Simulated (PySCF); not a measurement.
**SO2 (sulfur dioxide) at B2PLYP/STO-3G**

What is the vertical ionisation energy of SO2 (sulfur dioxide) at B2PLYP/STO-3G? Input form: a Python script.

The results are computed with PySCF 2.14.0.

14 further runs of the same task are left out: 7 that didn't finish, 7 set aside as unsound or not needed.

**The experiment to reproduce.**

From NIST CCCBDB, for the gas: vertical ionisation energy 12.5 eV.

The results are compared with them further down.

**1. The structure to begin with**

SO2: 3 atoms, total charge 0, spin state singlet. SMILES: `O=S=O`. The coordinates come from a PBE0-D4/def2-TZVP relaxation.

Bond lengths: O1–S2 1.431 Å, S2–O3 1.431 Å. Angles: O1–S2–O3 118.9°.

**2. The energy at B2PLYP/STO-3G**

File job.py:

```python
from pyscf import gto, dft, mp

system = gto.M(
    atom='''
O       -0.974420       0.645900      -0.459510
S        0.269520       0.357380       0.186790
O        0.704900      -1.003280       0.272720
''',
    basis='sto-3g',
    max_memory=1860,
    verbose=3,
)

calc0 = dft.RKS(system)
calc0.xc = '0.53*HF + 0.47*B88, 0.73*LYP'
calc0.conv_tol = 1e-10
calc0.grids.level = 5
calc0.kernel()
if not calc0.converged:
    calc0 = calc0.newton().run(calc0.mo_coeff, calc0.mo_occ)

pt = mp.MP2(calc0, frozen=7).run()
etot = calc0.e_tot + 0.27 * pt.e_corr
print('PT2 part  %.8f' % (0.27 * pt.e_corr))
print('Final energy', etot)
```

Launch:

```bash
OMP_NUM_THREADS=1 python job.py
```

The log of the run:

```text
converged SCF energy = -541.51580077399
E(RMP2) = -541.81391137432  E_corr = -0.298110600330148
E(SCS-RMP2) = -541.809184119223  E_corr = -0.293383345233689
PT2 part  -0.08048986
Final energy -541.5962906360787
```

Wall time 1.6 s (1 thread of AMD EPYC 9R45 (Zen 5), shared host); peak memory 0.19 GiB.

**3. The doublet cation**

File input.py:

```python
from pyscf import gto, dft, mp

system = gto.M(
    atom='''
O     -1.841387     1.220574    -0.868348
S      0.509319     0.675350     0.352982
O      1.332068    -1.895924     0.515366
''',
    verbose=3,
    spin=1,
    charge=1,
    max_memory=1860,
    basis='sto-3g',
    unit='bohr',
)

myscf = dft.UKS(system, xc='0.53*HF + 0.47*B88, 0.73*LYP')
myscf.grids.level = 5
myscf.conv_tol = 1e-10
myscf.kernel()
if not myscf.converged:
    myscf = myscf.newton().run(myscf.mo_coeff, myscf.mo_occ)

pt = mp.MP2(myscf, frozen=7).run()
e_tot = myscf.e_tot + 0.27 * pt.e_corr
print('PT2 part  %.8f' % (0.27 * pt.e_corr))
print('E = %.10f Eh' % e_tot)
```

Launch:

```bash
OMP_NUM_THREADS=1 python input.py
```

The log of the run:

```text
converged SCF energy = -541.232549814895  <S^2> = 0.77269472  2S+1 = 2.0225674
E(UMP2) = -541.605768535845  E_corr = -0.373218720950154
E(SCS-UMP2) = -541.581448858676  E_corr = -0.348899043781306
PT2 part  -0.10076905
E = -541.3333188696 Eh
```

Wall time 2.5 s (1 thread of AMD EPYC 9R45 (Zen 5), shared host); peak memory 0.2 GiB.

**4. What came out**

At B2PLYP/STO-3G, 7 core orbitals frozen:

| quantity | value |
| --- | --- |
| singlet SO2: total energy | -541.59629 Eh |
| singlet SO2: dipole moment (SCF part) | 1.53 D |
| singlet SO2: HOMO energy (SCF part's orbitals) | -5.41 eV |
| singlet SO2: LUMO energy (SCF part's orbitals) | 2.46 eV |
| singlet SO2: HOMO–LUMO gap (SCF part's orbitals) | 7.88 eV |
| doublet cation: total energy | -541.33332 Eh |
| doublet cation: HOMO energy (SCF part's orbitals) (highest over α and β) | -16.69 eV |
| doublet cation: LUMO energy (SCF part's orbitals) (lowest over α and β) | -9.95 eV |
| doublet cation: ⟨S²⟩ | 0.773 |
| vertical ionisation energy (to the doublet cation) | 7.156 eV |

**Reading.** The vertical ionisation energy comes to 7.16 eV (690 kJ/mol). −ε(HOMO) before ionisation, 5.41 eV, is 1.74 eV below this ionisation energy. The measured vertical value is 12.50 eV (NIST CCCBDB): this level is 5.34 eV (43 %) too low. In a minimal basis such a difference can be off by several eV, whatever the method.
